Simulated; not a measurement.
**AlH₃ (singlet): one geometry, many settings at a displaced geometry (v2)**

What do other methods and options give for AlH₃ (singlet) at this geometry, and how long do they take?

The runs use an electronic-structure code, Gaussian basis; the settings change from run to run.

25 further runs of the same task are left out: 8 for a known fault of the program, 6 that didn't finish, 11 set aside as unsound or not needed.

## 1. The geometry

The geometry is a PBE0/def2-TZVP stationary point (not a proven minimum) with its atoms shifted at random (size 0.100 Å).

4 atoms, charge 0, spin multiplicity 1.

Atoms are counted from 1 here; the program's logs count them from 0.

Bond lengths: Al1–H2 1.421 Å, Al1–H3 1.612 Å, Al1–H4 1.658 Å. Angles: H2–Al1–H3 122.7°, H2–Al1–H4 119.2°, H3–Al1–H4 118.1°.

## 2. NEVPT2(2,3)/STO-3G

Contents of in.yaml:

```yaml
crystal:
  periodic: [false, false, false]
  atoms:
    - {symbol: Al, position_ang: [0.008676, 0.003191, -0.001231]}
    - {symbol: H, position_ang: [1.429578, 0.026616, 0.010280]}
    - {symbol: H, position_ang: [-0.885501, 1.344935, -0.000607]}
    - {symbol: H, position_ang: [-0.776322, -1.456973, 0.023270]}
basis:
  gaussian: {orbitals: STO-3G}
correlation: {method: sc_nevpt2, electrons: outside_noble_gas, active_space: {window: {electrons: 2, orbitals: 3}, states: [{multiplicity: 1, weights: [1, 1, 0.5, 1]}, {multiplicity: 3, weights: [1]}], root: 2}}
scf: {lower_state_search: light}
```

Launch:

```
$ dft run in.yaml --threads 1 --pin off --events-out ev --progress --plain --max-ram 2393MiB
```

Log:

```text
Functional definition: HF
  name "HF"
  cite "Fock, Z. Phys. 61, 126 (1930) doi:10.1007/BF01340294"
  parent pbe
  exchange = exact_x
  correlation = 0
181 factors; integrals over basis functions are off by at most 2.4e-8 eV
mean field evaluation 1: about -6549.3105 eV, gradient 1.2e1 eV
mean field evaluation 2: about -6549.3008 eV, gradient 1.2e1 eV
mean field evaluation 4: about -6549.9418 eV, gradient 4.7e-1 eV
mean field evaluation 8: about -6549.9424 eV, gradient 1.8e-6 eV
mean field -6549.94241370 eV, -240.7059439931 hartree, gradient 2.6e-6 eV, S^2 0.000000; 0 other end points of the search recorded, 0 dependent functions left out
reference -6549.94241370 eV, -240.7059439931 hartree; 8, 8 occupied and 4, 4 virtual orbitals, 181 factors
state -6549.76934857 eV, -240.6995839667 hartree
state -6541.04730760 eV, -240.3790548732 hartree
state -6534.94552889 eV, -240.1548186417 hartree
state -6526.11389855 eV, -239.8302622129 hartree
state -6549.76934857 eV, -240.6995839667 hartree; corrected -6550.91935889 eV, -240.7418460666 hartree
state -6541.04730760 eV, -240.3790548732 hartree; corrected -6542.60795273 eV, -240.4364075241 hartree
state -6534.94552889 eV, -240.1548186417 hartree; corrected -6536.16071090 eV, -240.1994757566 hartree
state -6526.11389855 eV, -239.8302622129 hartree; corrected -6528.71426480 eV, -239.9258239101 hartree
state -6541.49991144 eV, -240.3956877576 hartree
state -6541.49991144 eV, -240.3956877576 hartree; corrected -6542.63979090 eV, -240.4375775550 hartree
Total energy: -6536.16071090 eV, -240.1994757566 hartree
```

It took 0.15 s on 1 thread of Intel Xeon Platinum 8375C at 2.90GHz, shared host.

From the report: 9 determinants; active occupations (of the averaged states) 1.00, 0.82, 0.19.

## 3. NEVPT2(2,5)/6-31G*

Contents of in.yaml:

```yaml
crystal:
  periodic: [false, false, false]
  atoms:
    - {symbol: Al, position_ang: [0.008676, 0.003191, -0.001231]}
    - {symbol: H, position_ang: [1.429578, 0.026616, 0.010280]}
    - {symbol: H, position_ang: [-0.885501, 1.344935, -0.000607]}
    - {symbol: H, position_ang: [-0.776322, -1.456973, 0.023270]}
basis:
  gaussian: {orbitals: "6-31G*"}
correlation: {method: sc_nevpt2, electrons: outside_noble_gas, active_space: {window: {electrons: 2, orbitals: 5}, states: [{multiplicity: 1, weights: [0.5, 1, 1]}]}}
accuracy: high
```

Same command.

Log, cut to the lines that bear on the results:

```text
Functional definition: HF
  name "HF"
  cite "Fock, Z. Phys. 61, 126 (1930) doi:10.1007/BF01340294"
  parent pbe
[...]
471 factors; integrals over basis functions are off by at most 2.6e-9 eV
[...]
mean field -6628.85366795 eV, -243.6058790986 hartree, gradient 2.9e-8 eV, S^2 0.000000; 0 other end points of the search recorded, 0 dependent functions left out
reference -6628.85366795 eV, -243.6058790986 hartree; 8, 8 occupied and 17, 17 virtual orbitals, 471 factors
state -6629.21216521 eV, -243.6190536300 hartree
state -6623.49430111 eV, -243.4089260002 hartree
state -6619.30376921 eV, -243.2549267933 hartree
state -6629.21216521 eV, -243.6190536300 hartree; corrected -6630.42982962 eV, -243.6638019720 hartree
state -6623.49430111 eV, -243.4089260002 hartree; corrected -6624.96205985 eV, -243.4628651388 hartree
state -6619.30376921 eV, -243.2549267933 hartree; corrected -6620.55667199 eV, -243.3009701210 hartree
state -6629.19628966 eV, -243.6184702144 hartree
state -6623.25738329 eV, -243.4002194309 hartree
state -6619.22827493 eV, -243.2521524295 hartree
state -6629.19628966 eV, -243.6184702144 hartree; corrected -6630.42077771 eV, -243.6634693201 hartree
state -6623.25738329 eV, -243.4002194309 hartree; corrected -6624.75492014 eV, -243.4552528951 hartree
state -6619.22827493 eV, -243.2521524295 hartree; corrected -6620.50132869 eV, -243.2989362922 hartree
state -6629.21216521 eV, -243.6190536300 hartree; corrected -6630.42982962 eV, -243.6638019720 hartree
state -6623.49430111 eV, -243.4089260002 hartree; corrected -6624.96205985 eV, -243.4628651388 hartree
state -6619.30376921 eV, -243.2549267933 hartree; corrected -6620.55667199 eV, -243.3009701210 hartree
Total energy: -6624.29345866 eV, -243.4382944983 hartree
```

It took 1.4 s on 1 thread of Intel Xeon Platinum 8375C at 2.90GHz, shared host.

From the report: 25 determinants; active occupations (of the averaged states) 1.18, 0.40, 0.40, 0.02, 0.00.

## 4. BCCD on UHF/6-31G*

in.yaml: that of step 3 with these lines changed.

```diff
@@ -9,3 +9,3 @@
   gaussian: {orbitals: "6-31G*"}
-correlation: {method: sc_nevpt2, electrons: outside_noble_gas, active_space: {window: {electrons: 2, orbitals: 5}, states: [{multiplicity: 1, weights: [0.5, 1, 1]}]}}
-accuracy: high
+magnetization: {spin_polarized: true, initial_magnetization: 0}
+correlation: {method: bccd, electrons: all}
```

Launched as before.

Log, cut to the lines that bear on the results:

```text
Functional definition: HF
  name "HF"
  cite "Fock, Z. Phys. 61, 126 (1930) doi:10.1007/BF01340294"
  parent pbe
[...]
261 factors; integrals over basis functions are off by at most 6.5e-4 eV
[...]
mean field -6628.85365359 eV, -243.6058785711 hartree, gradient 3.5e-6 eV, S^2 0.000000; 0 other end points of the search recorded, 0 dependent functions left out
reference -6628.85365359 eV, -243.6058785711 hartree; 8, 8 occupied and 17, 17 virtual orbitals, 261 factors
second order -1.66711358 eV of doubles, -0.00000000 eV of singles
cycle   1  -2.01865416 eV  change   -3.5e-1 eV  update   4.9e-2
[...]
cycle   8  -2.17697978 eV  change   -4.5e-6 eV  update   4.6e-6
Total energy: -6631.03063337 eV, -243.6858811024 hartree
```

Wall time 0.46 s (1 thread of Intel Xeon Platinum 8375C at 2.90GHz, shared host).

From the report: ⟨S²⟩ of the determinant 0.000 (pure singlet: 0.00); correlation -2.1770 eV; largest double amplitude 0.04.

## 5. BCCD/aug-cc-pVDZ

in.yaml: that of step 4 with these lines changed.

```diff
@@ -8,4 +8,5 @@
 basis:
-  gaussian: {orbitals: "6-31G*"}
-magnetization: {spin_polarized: true, initial_magnetization: 0}
+  gaussian: {orbitals: aug-cc-pVDZ}
+magnetization: {spin_polarized: false}
+hamiltonian: {xc: {name: r2SCAN}}
 correlation: {method: bccd, electrons: all}
```

The command is unchanged.

Log, cut to the lines that bear on the results:

```text
Functional definition: r2SCAN
  name "r2SCAN"
  cite "Furness, Kaplan, Ning, Perdew & Sun, J. Phys. Chem. Lett. 11, 8208 (2020) doi:10.1021/acs.jpclett.0c02405"
  cite "Furness, Kaplan, Ning, Perdew & Sun, J. Phys. Chem. Lett. 11, 9248 (2020) doi:10.1021/acs.jpclett.0c03077"
  parent r2scan
[...]
522 factors; integrals over basis functions are off by at most 6.4e-4 eV
[...]
mean field -6643.56713064 eV, -244.1465888796 hartree, gradient 3.2e-6 eV, S^2 0.000000; 0 other end points of the search recorded, 0 dependent functions left out
reference -6629.16509759 eV, -243.6173239269 hartree; 8, 8 occupied and 46, 46 virtual orbitals, 522 factors
second order -2.49135211 eV of doubles, -0.11260082 eV of singles
cycle   1  -3.06131156 eV  change   -4.6e-1 eV  update   4.9e-2
[...]
cycle   7  -3.23820933 eV  change   -1.8e-5 eV  update   2.0e-5
Total energy: -6632.40330692 eV, -243.7363259249 hartree
```

It took 2.3 s on 1 thread of Intel Xeon Platinum 8375C at 2.90GHz, shared host.

From the report: correlation -3.2382 eV; largest double amplitude 0.03.

## 6. NEVPT2(2,4)/cc-pVDZ

in.yaml: that of step 5 with these lines changed.

```diff
@@ -8,5 +8,4 @@
 basis:
-  gaussian: {orbitals: aug-cc-pVDZ}
-magnetization: {spin_polarized: false}
-hamiltonian: {xc: {name: r2SCAN}}
-correlation: {method: bccd, electrons: all}
+  gaussian: {orbitals: cc-pVDZ}
+correlation: {method: sc_nevpt2, electrons: valence, active_space: {window: {electrons: 2, orbitals: 4}, states: [{multiplicity: 1, weights: [1, 0.5]}, {multiplicity: 3, weights: [1]}]}}
+output: {forces: true}
```

The command is unchanged.

Log, cut to the lines that bear on the results:

```text
Functional definition: HF
  name "HF"
  cite "Fock, Z. Phys. 61, 126 (1930) doi:10.1007/BF01340294"
  parent pbe
[...]
597 factors; integrals over basis functions are off by at most 2.5e-7 eV
[...]
mean field -6629.28843662 eV, -243.6218565527 hartree, gradient 3.9e-7 eV, S^2 0.000000; 0 other end points of the search recorded, 0 dependent functions left out
reference -6629.28843662 eV, -243.6218565527 hartree; 8, 8 occupied and 25, 25 virtual orbitals, 597 factors
state -6629.70886090 eV, -243.6373068599 hartree
state -6623.99445314 eV, -243.4273062482 hartree
state -6629.70886090 eV, -243.6373068599 hartree; corrected -6631.44485513 eV, -243.7011034712 hartree
state -6623.99445314 eV, -243.4273062482 hartree; corrected -6625.86848078 eV, -243.4961754938 hartree
state -6624.47470876 eV, -243.4449553166 hartree
state -6624.47470876 eV, -243.4449553166 hartree; corrected -6626.25162109 eV, -243.5102556404 hartree
[...]
Total energy: -6628.25228664 eV, -243.5837787434 hartree
Atom 0 at     0.008676     0.003191    -0.001231 Å, force    -2.429632     1.667725    -0.071332 eV/Å
Atom 1 at     1.429578     0.026616     0.010280 Å, force     3.011168    -0.472849     0.037410 eV/Å
Atom 2 at    -0.885501     1.344935    -0.000607 Å, force    -0.209867    -0.600335     0.010090 eV/Å
Atom 3 at    -0.776322    -1.456973     0.023270 Å, force    -0.371670    -0.594542     0.023833 eV/Å
Dipole moment:    -0.109224    -0.295457     0.005675 e Å
```

It took 1.4 s on 1 thread of Intel Xeon Platinum 8375C at 2.90GHz, shared host.

From the report: 16 determinants; active occupations (of the averaged states) 1.37, 0.60, 0.03, 0.00.

## 7. NEVPT4(SD)(6,4)/cc-pVDZ

Contents of in.yaml:

```yaml
crystal:
  periodic: [false, false, false]
  atoms:
    - {symbol: Al, position_ang: [0.008676, 0.003191, -0.001231]}
    - {symbol: H, position_ang: [1.429578, 0.026616, 0.010280]}
    - {symbol: H, position_ang: [-0.885501, 1.344935, -0.000607]}
    - {symbol: H, position_ang: [-0.776322, -1.456973, 0.023270]}
basis:
  gaussian: {orbitals: cc-pVDZ}
correlation: {method: fic_nevpt4_sd, electrons: valence, active_space: {window: {electrons: 6, orbitals: 4}, states: [{multiplicity: 1, weights: [1, 1, 1, 0.5]}, {multiplicity: 3, weights: [1]}]}}
```

The command is unchanged.

Log, cut to the lines that bear on the results:

```text
Functional definition: HF
  name "HF"
  cite "Fock, Z. Phys. 61, 126 (1930) doi:10.1007/BF01340294"
  parent pbe
[...]
597 factors; integrals over basis functions are off by at most 2.5e-7 eV
[...]
mean field -6629.28843662 eV, -243.6218565527 hartree, gradient 3.9e-7 eV, S^2 0.000000; 0 other end points of the search recorded, 0 dependent functions left out
reference -6629.28843662 eV, -243.6218565527 hartree; 8, 8 occupied and 25, 25 virtual orbitals, 597 factors
state -6629.24086791 eV, -243.6201084349 hartree
state -6623.39052513 eV, -243.4051123033 hartree
state -6622.61618386 eV, -243.3766557863 hartree
state -6618.24756195 eV, -243.2161118923 hartree
state -6629.24086791 eV, -243.6201084349 hartree; corrected -6631.92589258 eV, -243.7187812714 hartree
state -6623.39052513 eV, -243.4051123033 hartree; corrected -6626.73142111 eV, -243.5278879661 hartree
state -6622.61618386 eV, -243.3766557863 hartree; corrected -6626.25671458 eV, -243.5104428227 hartree
state -6618.24756195 eV, -243.2161118923 hartree; corrected -6622.06285351 eV, -243.3563212709 hartree
state -6623.87836325 eV, -243.4230400235 hartree
state -6623.87836325 eV, -243.4230400235 hartree; corrected -6627.00852109 eV, -243.5380712023 hartree
Total energy: -6627.32310580 eV, -243.5496319773 hartree
```

It took 0.82 s on 1 thread of Intel Xeon Platinum 8375C at 2.90GHz, shared host.

From the report: 16 determinants; active occupations (of the averaged states) 1.89, 1.78, 1.56, 0.78.

## 8. HF/def2-mTZVP

Contents of in.yaml:

```yaml
crystal:
  periodic: [false, false, false]
  atoms:
    - {symbol: Al, position_ang: [0.008676, 0.003191, -0.001231]}
    - {symbol: H, position_ang: [1.429578, 0.026616, 0.010280]}
    - {symbol: H, position_ang: [-0.885501, 1.344935, -0.000607]}
    - {symbol: H, position_ang: [-0.776322, -1.456973, 0.023270]}
basis:
  gaussian: {orbitals: def2-mTZVP, point_charges: [{charge: -1.00, position_ang: [5.389, 0.556, 0.941]}]}
magnetization: {spin_polarized: true, initial_magnetization: 0}
hamiltonian: {xc: hf}
scf: {lower_state_search: off}
output: {forces: true, orbitals: {seedname: orbitals}}
```

Same command.

Log, cut to the lines that bear on the results:

```text
Functional definition: HF
  name "HF"
  cite "Fock, Z. Phys. 61, 126 (1930) doi:10.1007/BF01340294"
  parent pbe
[...]
303 factors; integrals over basis functions are off by at most 6.4e-4 eV
[...]
mean field -6629.29539435 eV, -243.6221122447 hartree, gradient 2.2e-6 eV, S^2 0.000000; 0 other end points of the search recorded, 0 dependent functions left out
[...]
reference -6629.29539435 eV, -243.6221122447 hartree; 8, 8 occupied and 23, 23 virtual orbitals, 303 factors
Total energy: -6629.29539435 eV, -243.6221122447 hartree
Atom 0 at     0.008676     0.003191    -0.001231 Å, force    -3.277479    -0.557341     0.154479 eV/Å
Atom 1 at     1.429578     0.026616     0.010280 Å, force     2.930602     0.098256    -0.064249 eV/Å
Atom 2 at    -0.885501     1.344935    -0.000607 Å, force     0.102530    -0.334299    -0.043889 eV/Å
Atom 3 at    -0.776322    -1.456973     0.023270 Å, force     0.249330     0.789545    -0.054594 eV/Å
Dipole moment:     0.251062     0.060028    -0.004750 e Å
Checks for a lower state left out: stability, starts, cluster_reference, orbital_swaps, neighbouring_geometries, increment
```

It took 0.24 s on 1 thread of Intel Xeon Platinum 8375C at 2.90GHz, shared host.

From the report: ⟨S²⟩ of the determinant 0.000 (pure singlet: 0.00).

## 9. CISDT/cc-pVDZ

Contents of in.yaml:

```yaml
crystal:
  periodic: [false, false, false]
  atoms:
    - {symbol: Al, position_ang: [0.008676, 0.003191, -0.001231]}
    - {symbol: H, position_ang: [1.429578, 0.026616, 0.010280]}
    - {symbol: H, position_ang: [-0.885501, 1.344935, -0.000607]}
    - {symbol: H, position_ang: [-0.776322, -1.456973, 0.023270]}
basis:
  gaussian: {orbitals: cc-pVDZ}
hamiltonian: {pseudopotentials: {relativity: none}}
correlation: {active_space: {ras: {orbitals: [3, 0, 25], electrons: 6, max_holes: 3, max_particles: 3}, fixed_orbitals: true}}
accuracy: high
scf: {lower_state_search: light}
output: {forces: true}
```

The command is unchanged.

Log, cut to the lines that bear on the results:

```text
Functional definition: HF
  name "HF"
  cite "Fock, Z. Phys. 61, 126 (1930) doi:10.1007/BF01340294"
  parent pbe
[...]
681 factors; integrals over basis functions are off by at most 3.8e-9 eV
[...]
mean field -6629.28843664 eV, -243.6218565532 hartree, gradient 1.6e-8 eV, S^2 0.000000; 0 other end points of the search recorded, 0 dependent functions left out
reference -6629.28843664 eV, -243.6218565532 hartree; 8, 8 occupied and 25, 25 virtual orbitals, 681 factors
state -6631.98868163 eV, -243.7210887265 hartree
[...]
Total energy: -6631.98868163 eV, -243.7210887265 hartree
Atom 0 at     0.008676     0.003191    -0.001231 Å, force    -3.642817    -0.587855     0.053691 eV/Å
Atom 1 at     1.429578     0.026616     0.010280 Å, force     3.069376     0.120682    -0.000079 eV/Å
Atom 2 at    -0.885501     1.344935    -0.000607 Å, force     0.212435    -0.229500    -0.021401 eV/Å
Atom 3 at    -0.776322    -1.456973     0.023270 Å, force     0.361006     0.696673    -0.032210 eV/Å
Dipole moment:     0.093027     0.037731    -0.012502 e Å
```

Wall time 1.5 s (1 thread of Intel Xeon Platinum 8375C at 2.90GHz, shared host).

From the report: 147,176 determinants.

## 10. CCSDT on UHF/6-31++G**

Contents of in.yaml:

```yaml
crystal:
  periodic: [false, false, false]
  atoms:
    - {symbol: Al, position_ang: [0.008676, 0.003191, -0.001231]}
    - {symbol: H, position_ang: [1.429578, 0.026616, 0.010280]}
    - {symbol: H, position_ang: [-0.885501, 1.344935, -0.000607]}
    - {symbol: H, position_ang: [-0.776322, -1.456973, 0.023270]}
basis:
  gaussian: {orbitals: "6-31++G**"}
magnetization: {spin_polarized: true, initial_magnetization: 0}
correlation: {method: ccsdt, electrons: valence}
scf: {lower_state_search: light}
```

The command is unchanged.

Log, cut to the lines that bear on the results:

```text
Functional definition: HF
  name "HF"
  cite "Fock, Z. Phys. 61, 126 (1930) doi:10.1007/BF01340294"
  parent pbe
[...]
654 factors; integrals over basis functions are off by at most 2.3e-7 eV
[...]
mean field -6628.98006917 eV, -243.6105242580 hartree, gradient 2.0e-6 eV, S^2 0.000000; 0 other end points of the search recorded, 0 dependent functions left out
5 core orbitals not correlated: weight in the atoms' cores, before any rotation towards them, 1.000 or more for the frozen orbitals, at most 0.000 for the correlated occupied ones
reference -6628.98006917 eV, -243.6105242580 hartree; 3, 3 occupied and 33, 33 virtual orbitals, 654 factors
second order -1.96630652 eV of doubles, -0.00000000 eV of singles
cycle   1  -2.35978721 eV  change   -3.9e-1 eV  update   4.8e-2
[...]
cycle  11  -2.55467743 eV  change   -1.1e-7 eV  update   5.4e-7
Total energy: -6631.53474660 eV, -243.7044069218 hartree
```

Run time: 4 s. Hardware: 1 thread of Intel Xeon Platinum 8375C at 2.90GHz, shared host.

From the report: ⟨S²⟩ of the determinant 0.000 (pure singlet: 0.00); correlation -2.5547 eV; T1 0.010; largest double amplitude 0.05.

## 11. All runs side by side

```tsv
level	correlated	functions	energy (eV)	time
NEVPT2(2,3)/STO-3G (excited root 2 of an average)	outside noble gas	12	-6536.1607	0.15 s
NEVPT2(2,5)/6-31G* (mean of several states)	outside noble gas	25	-6624.2935	1.4 s
BCCD on UHF/6-31G*	all	25	-6631.0306	0.46 s
BCCD/aug-cc-pVDZ (on r2SCAN orbitals)	all	54	-6632.4033	2.3 s
NEVPT2(2,4)/cc-pVDZ (mean of several states)	valence	33	-6628.2523	1.4 s
NEVPT4(SD)(6,4)/cc-pVDZ (mean of several states)	valence	33	-6627.3231	0.82 s
HF/def2-mTZVP (beside a point charge)		31	-6629.2954	0.24 s
CISDT/cc-pVDZ	outside noble gas	33	-6631.9887	1.5 s
CCSDT on UHF/6-31++G**	valence	41	-6631.5347	4 s
```

## 12. Outcome

| quantity | value |
| --- | --- |
| runs | 9 |
| quickest | NEVPT2(2,3)/STO-3G (excited root 2 of an average), 0.15 s |
| slowest | CCSDT on UHF/6-31++G**, 4 s |

**Reading.** Total energies in different bases, with other cores or another treatment of relativity can't be set against each other. CCSDT on UHF/6-31++G** took 26 times as long as NEVPT2(2,3)/STO-3G (excited root 2 of an average); the jobs differ in more than the method.
